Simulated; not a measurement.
# Si₂ (singlet): trial inputs and their diagnosis

3 inputs are run for Si₂ (singlet) as typed; the log has to tell whether the result can be used and what must change.

Method: the settings change from run to run; program: unnamed code, Gaussian basis.

11 further runs of the same task are left out: 2 that didn't finish, 9 set aside as unsound or not needed.

### 1 The system

The geometry is a PBE0/def2-TZVP stationary point (not a proven minimum).

2 atoms, charge 0, spin multiplicity 1.

Atoms are counted from 1 here; the program's logs count them from 0.

Bond lengths: Si1–Si2 2.286 Å.

### 2 Try 1

in.yaml reads:

```yaml
crystal:
  periodic: [false, false, false]
  atoms:
    - {symbol: Si, position_ang: [0.000000, 0.000000, 0.000000]}
    - {symbol: Si, position_ang: [0.000000, 0.000000, 2.286080]}
basis:
  gaussian: {orbitals: "6-31G*"}
correlation: {method: fic_mrcisd_q, electrons: outside_noble_gas, active_space: {window: {electrons: 2, orbitals: 2}, states: [{multiplicity: 1, weights: [0.5, 1, 0.5, 0.5]}, {multiplicity: 3, weights: [1]}]}}
scf: {lower_state_search: off}
```

The run is started by

```bash
dft run in.yaml --threads 1 --pin off --events-out ev --progress --plain --max-ram 2393MiB
```

The log of the run:

```text
Functional definition: HF
  name "HF"
  cite "Fock, Z. Phys. 61, 126 (1930) doi:10.1007/BF01340294"
  parent pbe
  exchange = exact_x
  correlation = 0
these checks for a lower state are left out or cut short: stability, starts, cluster_reference, orbital_swaps, neighbouring_geometries, increment
589 factors; integrals over basis functions are off by at most 5.5e-8 eV
mean field evaluation 1: about -15717.6293 eV, gradient 5.6e0 eV
mean field evaluation 2: about -15717.6367 eV, gradient 5.6e0 eV
mean field evaluation 4: about -15717.8466 eV, gradient 5.0e-1 eV
mean field evaluation 8: about -15717.8489 eV, gradient 1.5e-6 eV
mean field -15717.84885577 eV, -577.6202915090 hartree, gradient 1.4e-6 eV, S^2 0.000000; 0 other end points of the search recorded, 0 dependent functions left out
reference -15717.84885577 eV, -577.6202915090 hartree; 14, 14 occupied and 24, 24 virtual orbitals, 589 factors
Error: 4 states are sought, and the space of determinants holds 3 states of this symmetry and spin
```

Run time: 0.27 s. Hardware: 1 thread of AMD EPYC 7R43, shared host.

**Diagnosis.** The run stopped with an error. It says: «4 states are sought, and the space of determinants holds 3 states of this symmetry and spin». Cure: ask for fewer states or enlarge the space.

### 3 Try 2

in.yaml reads:

```yaml
crystal:
  periodic: [false, false, false]
  atoms:
    - {symbol: Si, position_ang: [0.000000, 0.000000, 0.000000]}
    - {symbol: Si, position_ang: [0.000000, 0.000000, 2.286080]}
basis:
  gaussian: {orbitals: 6-31G}
correlation: {method: fic_mrcisd_q, electrons: all, active_space: {window: {electrons: 2, orbitals: 2}, states: [{multiplicity: 1, weights: [1, 1, 1, 1, 1, 1, 1, 1, 1, 1, 1, 1, 1, 1, 1, 1, 1, 1, 1, 1, 1, 1, 1, 1, 1, 1, 1, 1, 1, 1]}]}}
```

The command is unchanged.

The log of the run:

```text
Functional definition: HF
  name "HF"
  cite "Fock, Z. Phys. 61, 126 (1930) doi:10.1007/BF01340294"
  parent pbe
  exchange = exact_x
  correlation = 0
496 factors; integrals over basis functions are off by at most 3.5e-8 eV
mean field evaluation 1: about -15717.1928 eV, gradient 4.1e0 eV
mean field evaluation 2: about -15717.1946 eV, gradient 4.1e0 eV
mean field evaluation 4: about -15717.3302 eV, gradient 2.0e-1 eV
mean field evaluation 8: about -15717.3306 eV, gradient 2.1e-5 eV
mean field evaluation 16: about -15718.5812 eV, gradient 2.8e-2 eV
mean field evaluation 32: about -15718.5740 eV, gradient 6.4e-2 eV
mean field -15718.57407584 eV, -577.6469428550 hartree, gradient 3.8e-6 eV, S^2 0.000000; 8 other end points of the search recorded, 0 dependent functions left out; unrestricted orbitals would lower it
reference -15718.57407584 eV, -577.6469428550 hartree; 14, 14 occupied and 12, 12 virtual orbitals, 496 factors
Error: 30 states are sought, and the space of determinants holds 3 states of this symmetry and spin
```

Wall time 0.33 s (1 thread of AMD EPYC 7R43, shared host).

What is wrong: The run stopped with an error. The list of states asked for (weights, spin or count) can't be met. Fix: mend what the message names.

### 4 Try 3

in.yaml reads:

```yaml
crystal:
  periodic: [false, false, false]
  atoms:
    - {symbol: Si, position_ang: [0.000000, 0.000000, 0.000000]}
    - {symbol: Si, position_ang: [0.000000, 0.000000, 2.286080]}
basis:
  gaussian: {orbitals: def2-mTZVP}
correlation: {method: fic_mrcisd_q, electrons: outside_noble_gas, active_space: {window: {electrons: 2, orbitals: 2}, states: [{multiplicity: 1, irrep: 12, weights: [1]}]}}
```

The command is unchanged.

The log of the run:

```text
Functional definition: HF
  name "HF"
  cite "Fock, Z. Phys. 61, 126 (1930) doi:10.1007/BF01340294"
  parent pbe
  exchange = exact_x
  correlation = 0
627 factors; integrals over basis functions are off by at most 1.7e-7 eV
mean field evaluation 1: about -15718.5215 eV, gradient 5.6e0 eV
mean field evaluation 2: about -15718.5242 eV, gradient 5.6e0 eV
mean field evaluation 4: about -15718.7281 eV, gradient 4.9e-1 eV
mean field evaluation 8: about -15718.7305 eV, gradient 8.3e-7 eV
mean field evaluation 16: about -15720.2677 eV, gradient 7.5e-2 eV
mean field evaluation 32: about -15720.2677 eV, gradient 2.1e-2 eV
mean field -15720.26774422 eV, -577.7091840198 hartree, gradient 1.5e-6 eV, S^2 0.000000; 8 other end points of the search recorded, 0 dependent functions left out; unrestricted orbitals would lower it
reference -15720.26774422 eV, -577.7091840198 hartree; 14, 14 occupied and 30, 30 virtual orbitals, 627 factors
Error: the irrep 12 is not accepted for these orbitals, which take Ag, B3u, B2u, B1g, B1u, B2g, B3g, Au, or 1 to 8
```

It took 0.54 s on 1 thread of AMD EPYC 7R43, shared host.

Diagnosis: The run stopped with an error. The symmetry label isn't in the molecule's group. Cure: name an irrep that the log lists.

### 5 How the runs ended

| try | level | ended | cause | time |
| --- | --- | --- | --- | --- |
| 1 | MRCISD+Q(2,2)/6-31G* | stopped by an error | 4 states are sought, and the space of determinants holds 3 states of this symmetry and spin | 0.27 s |
| 2 | MRCISD+Q(2,2)/6-31G | stopped by an error | the list of states asked for (weights, spin or count) can't be met | 0.33 s |
| 3 | MRCISD+Q(2,2)/def2-mTZVP | stopped by an error | the symmetry label isn't in the molecule's group | 0.54 s |

3 stopped by an error.
